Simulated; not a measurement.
# SiN+ (triplet): one geometry, many settings

Aim: run SiN+ (triplet) at one geometry under a spread of methods and options, and see what each costs and gives.

Program: an electronic-structure code, Gaussian basis. Level of theory: the settings change from run to run. These are calculated values, not measurements.

20 further runs of the same task are left out: 8 that didn't finish, 12 set aside as unsound or not needed.

**1. The system**

The geometry is a PBE0/def2-TZVP stationary point (not a proven minimum) of the parent state, kept for this charge and spin.

2 atoms, charge 1, spin multiplicity 3.

Atoms are counted from 1 here; the program's logs count them from 0.

Bond lengths: Si1–N2 1.889 Å.

**2. BCCD on UHF/6-31G**

Input file in.yaml:

```yaml
crystal:
  periodic: [false, false, false]
  atoms:
    - {symbol: Si, position_ang: [0.000000, 0.000000, 0.000000]}
    - {symbol: N, position_ang: [0.000000, 0.000000, 1.889128]}
basis:
  gaussian: {orbitals: 6-31G}
total_charge: 1
magnetization: {spin_polarized: true, initial_magnetization: 2}
correlation: {method: bccd, electrons: outside_noble_gas}
scf: {omitted_lower_state_checks: [cluster_reference]}
```

Command:

```
$ dft run in.yaml --threads 1 --pin off --events-out ev --progress --plain --max-ram 2393MiB
```

Log:

```text
Functional definition: HF
  name "HF"
  cite "Fock, Z. Phys. 61, 126 (1930) doi:10.1007/BF01340294"
  parent pbe
  exchange = exact_x
  correlation = 0
these checks for a lower state are left out or cut short: cluster_reference
272 factors; integrals over basis functions are off by at most 1.2e-4 eV
mean field evaluation 1: about -9320.3278 eV, gradient 3.7e1 eV
mean field evaluation 2: about -9320.4067 eV, gradient 3.6e1 eV
mean field evaluation 4: about -9329.5798 eV, gradient 4.7e0 eV
mean field evaluation 8: about -9330.6703 eV, gradient 1.9e0 eV
mean field evaluation 16: about -9331.1989 eV, gradient 3.0e-1 eV
mean field evaluation 32: about -9331.2031 eV, gradient 4.7e-2 eV
mean field evaluation 64: about -9331.2055 eV, gradient 2.2e-5 eV
mean field evaluation 96: about -9331.2033 eV, gradient 2.0e-6 eV
mean field evaluation 128: about -9328.6333 eV, gradient 5.5e-6 eV
mean field evaluation 160: about -9330.8616 eV, gradient 3.1e0 eV
mean field evaluation 192: about -9331.2052 eV, gradient 2.4e-2 eV
mean field evaluation 224: about -9327.0866 eV, gradient 1.2e1 eV
mean field evaluation 256: about -9328.5859 eV, gradient 2.0e0 eV
mean field evaluation 288: about -9330.3246 eV, gradient 1.9e0 eV
mean field -9331.20549317 eV, -342.9154769556 hartree, gradient 2.7e-6 eV, S^2 2.038381; 17 other end points of the search recorded, 0 dependent functions left out
6 core orbitals not correlated: weight in the atoms' cores, before any rotation towards them, 1.000 or more for the frozen orbitals, at most 0.000 for the correlated occupied ones
reference -9331.20549317 eV, -342.9154769556 hartree; 5, 3 occupied and 11, 13 virtual orbitals, 272 factors
second order -2.37026967 eV of doubles, -0.00000000 eV of singles
cycle   1  -2.77544652 eV  change   -4.1e-1 eV  update   8.5e-2
cycle   2  -3.01787376 eV  change   -2.4e-1 eV  update   3.9e-2
cycle   3  -3.08358279 eV  change   -6.6e-2 eV  update   2.3e-2
cycle   4  -3.06599169 eV  change    1.8e-2 eV  update   1.1e-2
cycle   5  -3.06758839 eV  change   -1.6e-3 eV  update   4.0e-3
cycle   6  -3.06732261 eV  change    2.7e-4 eV  update   1.7e-3
cycle   7  -3.06661326 eV  change    7.1e-4 eV  update   7.2e-4
cycle   8  -3.06775998 eV  change   -1.1e-3 eV  update   3.7e-4
cycle   9  -3.06786981 eV  change   -1.1e-4 eV  update   1.8e-4
cycle  10  -3.06776441 eV  change    1.1e-4 eV  update   6.5e-5
cycle  11  -3.06781234 eV  change   -4.8e-5 eV  update   2.1e-5
cycle  12  -3.06782750 eV  change   -1.5e-5 eV  update   9.4e-6
cycle  13  -3.06783479 eV  change   -7.3e-6 eV  update   4.6e-6
Total energy: -9334.27332796 eV, -343.0282178048 hartree
Checks for a lower state left out: cluster_reference
```

It took 0.66 s on 1 thread of Arm Neoverse V2, shared host.

From the report: ⟨S²⟩ of the determinant 2.038 (pure triplet: 2.00); correlation -3.0678 eV; largest double amplitude 0.07.

**3. NEVPT4(SD)(6,7)/def2-SVP**

Input file in.yaml:

```yaml
crystal:
  periodic: [false, false, false]
  atoms:
    - {symbol: Si, position_ang: [0.000000, 0.000000, 0.000000]}
    - {symbol: N, position_ang: [0.000000, 0.000000, 1.889128]}
basis:
  gaussian: {orbitals: def2-SVP}
total_charge: 1
magnetization: {spin_polarized: false, initial_magnetization: 2}
correlation: {method: fic_nevpt4_sd, electrons: outside_noble_gas, active_space: {window: {electrons: 6, orbitals: 7}}}
```

Same command.

Log:

```text
Functional definition: HF
  name "HF"
  cite "Fock, Z. Phys. 61, 126 (1930) doi:10.1007/BF01340294"
  parent pbe
  exchange = exact_x
  correlation = 0
306 factors; integrals over basis functions are off by at most 9.2e-4 eV
mean field evaluation 1: about -9317.5652 eV, gradient 4.5e1 eV
mean field evaluation 2: about -9317.5663 eV, gradient 4.5e1 eV
mean field evaluation 4: about -9326.3807 eV, gradient 4.8e0 eV
mean field evaluation 8: about -9327.5562 eV, gradient 5.9e-1 eV
mean field evaluation 16: about -9327.6573 eV, gradient 9.1e-1 eV
mean field evaluation 32: about -9327.5606 eV, gradient 1.1e-5 eV
mean field evaluation 64: about -9321.3726 eV, gradient 8.9e0 eV
mean field -9328.65405896 eV, -342.8217134778 hartree, gradient 1.7e-6 eV, S^2 2.000000; 6 other end points of the search recorded, 0 dependent functions left out
reference -9328.65405896 eV, -342.8217134778 hartree; 11, 9 occupied and 21, 23 virtual orbitals, 306 factors
state -9330.38959795 eV, -342.8854933596 hartree
state -9330.38959795 eV, -342.8854933596 hartree; corrected -9333.85917000 eV, -343.0129977806 hartree
Total energy: -9333.85917000 eV, -343.0129977806 hartree
```

It took 1.4 s on 1 thread of Arm Neoverse V2, shared host.

From the report: 296 determinants; active occupations 1.96, 1.90, 1.00, 1.00, 0.05, 0.05, 0.04.

**4. CCSDT(Q)/B/def2-mTZVP**

Input file in.yaml:

```yaml
crystal:
  periodic: [false, false, false]
  atoms:
    - {symbol: Si, position_ang: [0.000000, 0.000000, 0.000000]}
    - {symbol: N, position_ang: [0.000000, 0.000000, 1.889128]}
basis:
  gaussian: {orbitals: def2-mTZVP}
total_charge: 1
magnetization: {spin_polarized: true, initial_magnetization: 2}
hamiltonian: {xc: {name: B3LYP}}
correlation: {method: ccsdt_q_b, electrons: outside_noble_gas}
```

The command is unchanged.

Log:

```text
Functional definition: B3LYP
  name "B3LYP"
  cite "Stephens, Devlin, Chabalowski & Frisch, J. Phys. Chem. 98, 11623 (1994) doi:10.1021/j100096a001"
  cite "Becke, Phys. Rev. A 38, 3098 (1988) doi:10.1103/PhysRevA.38.3098"
  cite "Lee, Yang & Parr, Phys. Rev. B 37, 785 (1988) doi:10.1103/PhysRevB.37.785"
  cite "Vosko, Wilk & Nusair, Can. J. Phys. 58, 1200 (1980) doi:10.1139/p80-159"
  parameter a0 = 0.2
  parameter ax = 0.72
  parameter ac = 0.81
  exchange = (1 - a0 - ax)*slater_x + ax*b88_x + a0*exact_x
  correlation = (1 - ac)*vwn_rpa_c + ac*lyp_c
580 factors; integrals over basis functions are off by at most 1.6e-7 eV
mean field evaluation 1: about -9327.8883 eV, gradient 6.8e1 eV
mean field evaluation 2: about -9327.8888 eV, gradient 6.8e1 eV
mean field evaluation 4: about -9347.6692 eV, gradient 2.7e1 eV
mean field evaluation 8: about -9354.3817 eV, gradient 5.3e-1 eV
mean field evaluation 16: about -9354.3981 eV, gradient 2.6e-3 eV
mean field evaluation 32: about -9354.9365 eV, gradient 1.0e-1 eV
mean field evaluation 64: about -9338.0025 eV, gradient 1.2e1 eV
mean field -9354.93685239 eV, -343.7875883212 hartree, gradient 2.8e-6 eV, S^2 2.006191; 4 other end points of the search recorded, 0 dependent functions left out
6 core orbitals not correlated: weight in the atoms' cores, before any rotation towards them, 1.000 or more for the frozen orbitals, at most 0.000 for the correlated occupied ones
reference -9332.72170442 eV, -342.9711966914 hartree; 5, 3 occupied and 30, 32 virtual orbitals, 580 factors
second order -4.73873067 eV of doubles, -0.30498678 eV of singles
cycle   1  -5.25519520 eV  change   -2.2e-1 eV  update   9.7e-2
cycle   2  -5.54917714 eV  change   -2.9e-1 eV  update   6.0e-2
cycle   3  -5.80712846 eV  change   -2.6e-1 eV  update   2.3e-2
cycle   4  -5.79488194 eV  change    1.2e-2 eV  update   7.5e-3
cycle   5  -5.79066528 eV  change    4.2e-3 eV  update   4.9e-3
cycle   6  -5.79542410 eV  change   -4.8e-3 eV  update   2.6e-3
cycle   7  -5.79842552 eV  change   -3.0e-3 eV  update   1.7e-3
cycle   8  -5.79843017 eV  change   -4.7e-6 eV  update   8.5e-4
cycle   9  -5.79869641 eV  change   -2.7e-4 eV  update   4.7e-4
cycle  10  -5.79862195 eV  change    7.4e-5 eV  update   2.2e-4
cycle  11  -5.79849671 eV  change    1.3e-4 eV  update   1.1e-4
cycle  12  -5.79858428 eV  change   -8.8e-5 eV  update   5.9e-5
cycle  13  -5.79861288 eV  change   -2.9e-5 eV  update   2.7e-5
cycle  14  -5.79863031 eV  change   -1.7e-5 eV  update   1.3e-5
cycle  15  -5.79864258 eV  change   -1.2e-5 eV  update   6.1e-6
cycle  16  -5.79864227 eV  change    3.1e-7 eV  update   3.8e-6
cycle  17  -5.79864281 eV  change   -5.4e-7 eV  update   2.4e-6
cycle  18  -5.79864273 eV  change    7.2e-8 eV  update   1.4e-6
cycle  19  -5.79864207 eV  change    6.6e-7 eV  update   8.6e-7
perturbative correction -0.01660097 eV, -0.0006100745 hartree
Total energy: -9338.53694746 eV, -343.1849029316 hartree
```

Wall time 8 s (1 thread of Arm Neoverse V2, shared host).

From the report: ⟨S²⟩ of the determinant 2.006 (pure triplet: 2.00); correlation -5.8152 eV; T1 0.016; largest double amplitude 0.07. The orbitals are Kohn-Sham ones, so correlation energy and T1 don't compare with those on Hartree-Fock orbitals.

**5. The runs in one table**

Where basis and cores are those of an earlier FCI/6-31G run (-9334.4075 eV), and the state is the same kind, the miss against it is given.

| level | correlated | functions | energy (eV) | from FCI (meV) | time |
| --- | --- | --- | --- | --- | --- |
| BCCD on UHF/6-31G | outside noble gas | 22 | -9334.2733 | 134.2 | 0.66 s |
| NEVPT4(SD)(6,7)/def2-SVP | outside noble gas | 32 | -9333.8592 |  | 1.4 s |
| CCSDT(Q)/B/def2-mTZVP (on B3LYP orbitals) | outside noble gas | 41 | -9338.5369 |  | 8 s |

**6. Results**

```
quantity                                           value
    runs                                               3
quickest                       BCCD on UHF/6-31G, 0.66 s
 slowest  CCSDT(Q)/B/def2-mTZVP (on B3LYP orbitals), 8 s
```

In words: Total energies in different bases, with other cores or another treatment of relativity can't be set against each other. CCSDT(Q)/B/def2-mTZVP (on B3LYP orbitals) took 12 times as long as BCCD on UHF/6-31G; the jobs differ in more than the method.
